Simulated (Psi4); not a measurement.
# A workflow on Na2 (SMILES [Na][Na])

Aim: a geometry optimisation (singlet Na2, PBEh-3c/def2-mSVP), then the energy (doublet [Na2]+, UPBEh-3c/def2-mSVP), then a geometry optimisation (doublet [Na2]+, UPBEh-3c/def2-mSVP), then a single-point energy (singlet Na2, PBEh-3c/def2-mSVP) of Na2. 

The results are computed with Psi4 1.11.

**Experimental background.**

From NIST CCCBDB, for the gas: adiabatic ionisation energy 4.89 eV.

The results are compared with them further down.

## (1) Starting point

Na2: 2 atoms, total charge 0, spin state singlet. SMILES: `[Na][Na]`. Geometry: a GFN2-xTB relaxation, a rough one for these elements and not checked as a minimum. The run starts from this shape.

Bond lengths: Na1–Na2 2.737 Å.

## (2) A structure relaxation at PBEh-3c/def2-mSVP (density fitting) (run 1)

The input, na2.in:

```
memory 1600 MB

molecule {
  0 1
  Na     0.00000000     0.00000000     0.00000000
  Na     0.00000000     0.00000000     5.17184025
  units bohr
}

set {
  reference rks
}

result, w = optimize("pbeh-3c", return_wfn=True)
```

Started as:

```console
$ psi4 na2.in na2.out -n 1
```

na2.out:

```text
[...]
  Running in d2h symmetry.
[...]
  Nuclear repulsion =   23.395927590764234
[...]
  Multiplicity = 1
[...]
  Nalpha       = 11
  Nbeta        = 11
[...]
    Number of basis functions: 30
[...]
   @DF-RKS iter   1:  -324.04207889905319   -1.39443e-01   2.03123e-03 ADIIS/DIIS
[...]
   @DF-RKS iter   4:  -324.04744508864428   -5.17275e-12   9.08487e-09 DIIS
[...]
  @DF-RKS Final Energy:  -324.04744508864428
   => Energetics <=
    Nuclear Repulsion Energy =             20.5172661949843871
    One-Electron Energy =                -496.8705679649646640
    Two-Electron Energy =                 169.0015984881210613
    DFT Exchange-Correlation Energy =     -16.6955650823568114
    Empirical Dispersion Energy =          -0.0001767244283015
    VV10 Nonlocal Energy =                  0.0000000000000000
    Total Energy =                       -324.0474450886442810
[...]
 Multipole Moments:
 ------------------------------------------------------------------------------------
     Multipole            Electronic (a.u.)      Nuclear  (a.u.)        Total (a.u.)
 ------------------------------------------------------------------------------------
 L = 1.  Multiply by 2.5417464519 to convert [e a0] to [Debye]
 Dipole X            :          0.0000000            0.0000000            0.0000000
 Dipole Y            :          0.0000000            0.0000000            0.0000000
 Dipole Z            :          0.0000000            0.0000000            0.0000000
 Magnitude           :                                                    0.0000000
[...]
  -Total Gradient:
     Atom            X                  Y                   Z
    ------   -----------------  -----------------  -----------------
       1        0.000000000000    -0.000000000000     0.000007547119
       2        0.000000000000    -0.000000000000    -0.000007547119
[...]
```

The script printed:

```text
Optimizer: Optimization complete!
```

It took 11 s on 1 thread of Intel Xeon Platinum 8259CL at 2.50GHz (Skylake/Cascade Lake), shared host; peak memory 0.26 GiB.

The path in brief:

```csv
step,energy from the first frame kept (eV),largest force (eV/Å)
0,0.0000,0.5900
1,-0.0499,0.4025
2,-0.0975,0.1148
3,-0.1025,0.0233
4,-0.1027,0.0049
5,-0.1028,0.0004
```

After the run. Bond lengths: Na1–Na2 3.121 Å.

## (3) The doublet cation: a single-point energy at UPBEh-3c/def2-mSVP (density fitting) (run 2)

The input, calc.dat:

```
memory 1600 MB

molecule {
  1 2
  Na     0.000000     0.000000    -0.191994
  Na     0.000000     0.000000     2.928814
  units angstrom
}

set globals {
  reference uks
}

e_tot, wfn = energy('pbeh-3c', return_wfn=True)
```

Started as:

```console
$ psi4 -i calc.dat -o calc.out -n 1
```

calc.out:

```text
[...]
  Running in d2h symmetry.
[...]
  Nuclear repulsion =   20.517264276132973
[...]
  Multiplicity = 2
[...]
  Nalpha       = 11
  Nbeta        = 10
[...]
    Number of basis functions: 30
[...]
   @DF-UKS iter   1:  -323.85571656291324    2.72220e-02   2.85083e-03 ADIIS/DIIS
[...]
   @DF-UKS iter   6:  -323.86321329531472   -1.15278e-09   1.58323e-07 DIIS
[...]
   @S^2 Observed:                7.500128085E-01
[...]
  @DF-UKS Final Energy:  -323.86321329531472
   => Energetics <=
    Nuclear Repulsion Energy =             20.5172642761329733
    One-Electron Energy =                -492.2828327072026013
    Two-Electron Energy =                 164.5098649833397531
    DFT Exchange-Correlation Energy =     -16.6073331231522552
    Empirical Dispersion Energy =          -0.0001767244325463
    VV10 Nonlocal Energy =                  0.0000000000000000
    Total Energy =                       -323.8632132953147220
[...]
 Multipole Moments:
 ------------------------------------------------------------------------------------
     Multipole            Electronic (a.u.)      Nuclear  (a.u.)        Total (a.u.)
 ------------------------------------------------------------------------------------
 L = 1.  Multiply by 2.5417464519 to convert [e a0] to [Debye]
 Dipole X            :          0.0000000            0.0000000            0.0000000
 Dipole Y            :          0.0000000            0.0000000            0.0000000
 Dipole Z            :          0.0000000            0.0000000            0.0000000
 Magnitude           :                                                    0.0000000
[...]
```

Wall time 4.8 s (1 thread of Intel Xeon Platinum 8259CL at 2.50GHz (Skylake/Cascade Lake), shared host); peak memory 0.24 GiB.

## (4) The doublet cation: a geometry optimisation at UPBEh-3c/def2-mSVP (density fitting) (run 3)

The input, calc.dat:

```
memory 1.6 GB

molecule system {
  1 2
  Na
  Na 1 r2

  r2 = 3.120808
  symmetry c1
}

set globals {
  reference uks
}

result, w = optimize("pbeh-3c", return_wfn=True)
```

Started as:

```console
$ psi4 calc.dat calc.out -n 1
```

calc.out:

```text
[...]
  Running in c1 symmetry.
[...]
  Nuclear repulsion =   20.517264276132977
[...]
  Multiplicity = 2
[...]
  Nalpha       = 11
  Nbeta        = 10
[...]
    Number of basis functions: 30
[...]
   @DF-UKS iter   1:  -323.85571656285379    2.72220e-02   1.22434e-03 DIIS/ADIIS
[...]
   @DF-UKS iter   5:  -323.86776494381780   -7.38964e-13   1.41361e-09 DIIS
[...]
   @S^2 Observed:                7.500077926E-01
[...]
  @DF-UKS Final Energy:  -323.86776494381780
   => Energetics <=
    Nuclear Repulsion Energy =             16.7595661049290001
    One-Electron Energy =                -484.9031365189839562
    Two-Electron Energy =                 160.8740430907698737
    DFT Exchange-Correlation Energy =     -16.5974535245567942
    Empirical Dispersion Energy =          -0.0007840959759051
    VV10 Nonlocal Energy =                  0.0000000000000000
    Total Energy =                       -323.8677649438178037
[...]
  -Total Gradient:
     Atom            X                  Y                   Z
    ------   -----------------  -----------------  -----------------
       1        0.000000000000     0.000000000000    -0.000060588198
       2        0.000000000000    -0.000000000000     0.000060588198
[...]
    Final optimized geometry and variables:
    Molecular point group: c1
    Full point group: D_inf_h
    Geometry (in Angstrom), charge = 1, multiplicity = 2:
    NA
    NA            1          r2
    r2        =    3.8205310382
    Psi4 run time: 0:00:13.47
[...]
```

On the terminal:

```text
Optimizer: Optimization complete!
```

Wall time 15 s (1 thread of Intel Xeon Platinum 8259CL at 2.50GHz (Skylake/Cascade Lake), shared host); peak memory 0.26 GiB.

The path in brief:

```csv
step,energy from the first frame kept (eV),largest force (eV/Å)
0,0.0000,0.4775
1,-0.0572,0.3086
2,-0.1039,0.1279
3,-0.1173,0.0646
4,-0.1234,0.0212
5,-0.1237,0.0129
6,-0.1238,0.0057
7,-0.1239,0.0031
```

After the run. Bond lengths: Na1–Na2 3.821 Å.

## (5) The energy at PBEh-3c/def2-mSVP (density fitting) (run 4)

The input, calc.dat:

```
memory 1.6 GB

molecule m {
  0 1
  Na     0.000000     0.000000    -0.541856
  Na     0.000000     0.000000     3.278676
  units angstrom
}


energy('pbeh-3c')
print_variables()
```

Started as:

```console
$ psi4 calc.dat calc.out -n 1
```

calc.out:

```text
[...]
  Running in d2h symmetry.
[...]
  Nuclear repulsion =   16.759561885902276
[...]
  Multiplicity = 1
[...]
  Nalpha       = 11
  Nbeta        = 11
[...]
    Number of basis functions: 30
[...]
   @DF-RKS iter   1:  -324.03864366263406   -1.83660e-01   2.02792e-03 ADIIS/DIIS
[...]
   @DF-RKS iter   5:  -324.04130415045034   -5.99653e-09   2.52193e-07 DIIS
[...]
  @DF-RKS Final Energy:  -324.04130415045034
   => Energetics <=
    Nuclear Repulsion Energy =             16.7595618859022757
    One-Electron Energy =                -489.1666013470504026
    Two-Electron Energy =                 165.0473336895591956
    DFT Exchange-Correlation Energy =     -16.6808142806422381
    Empirical Dispersion Energy =          -0.0007840982190769
    VV10 Nonlocal Energy =                  0.0000000000000000
    Total Energy =                       -324.0413041504502303
[...]
 Multipole Moments:
 ------------------------------------------------------------------------------------
     Multipole            Electronic (a.u.)      Nuclear  (a.u.)        Total (a.u.)
 ------------------------------------------------------------------------------------
 L = 1.  Multiply by 2.5417464519 to convert [e a0] to [Debye]
 Dipole X            :          0.0000000            0.0000000            0.0000000
 Dipole Y            :          0.0000000            0.0000000            0.0000000
 Dipole Z            :          0.0000000            0.0000000            0.0000000
 Magnitude           :                                                    0.0000000
[...]
```

It took 4.5 s on 1 thread of Intel Xeon Platinum 8259CL at 2.50GHz (Skylake/Cascade Lake), shared host; peak memory 0.24 GiB.

## (6) Summary of results

| quantity | value |
| --- | --- |
| run 1, PBEh-3c/def2-mSVP: total energy at the end | -324.04745 Eh |
| run 1, PBEh-3c/def2-mSVP: dipole moment | 0.00 D |
| run 1, PBEh-3c/def2-mSVP: HOMO energy | -3.95 eV |
| run 1, PBEh-3c/def2-mSVP: LUMO energy | -1.08 eV |
| run 1, PBEh-3c/def2-mSVP: HOMO–LUMO gap | 2.87 eV |
| run 1, PBEh-3c/def2-mSVP: bond length | 3.121 Å |
| doublet cation, run 2: total energy | -323.86321 Eh |
| doublet cation, run 2: HOMO energy (highest over α and β) | -9.21 eV |
| doublet cation, run 2: LUMO energy (lowest over α and β) | -5.98 eV |
| doublet cation, run 2: ⟨S²⟩ | 0.750 |
| doublet cation, run 3: total energy at the end | -323.86776 Eh |
| doublet cation, run 3: HOMO energy (highest over α and β) | -8.59 eV |
| doublet cation, run 3: LUMO energy (lowest over α and β) | -5.52 eV |
| doublet cation, run 3: bond length | 3.821 Å |
| doublet cation, run 3: ⟨S²⟩ | 0.750 |
| run 4, PBEh-3c/def2-mSVP: total energy | -324.04130 Eh |
| run 4, PBEh-3c/def2-mSVP: HOMO energy | -3.74 eV |
| run 4, PBEh-3c/def2-mSVP: LUMO energy | -1.35 eV |
| run 4, PBEh-3c/def2-mSVP: HOMO–LUMO gap | 2.39 eV |
| adiabatic ionisation energy (to the doublet cation, no zero-point term) | 4.889 eV |

In words: The adiabatic ionisation energy (to the doublet cation, no zero-point term) is 4.89 eV (113 kcal/mol). The measured adiabatic value is 4.89 eV (NIST CCCBDB), which includes the change in zero-point energy. The optimisation (run 1, PBEh-3c/def2-mSVP) took 6 steps and changed the energy by -0.103 eV. The optimisation (doublet cation, run 3) took 8 steps and changed the energy by -0.124 eV.
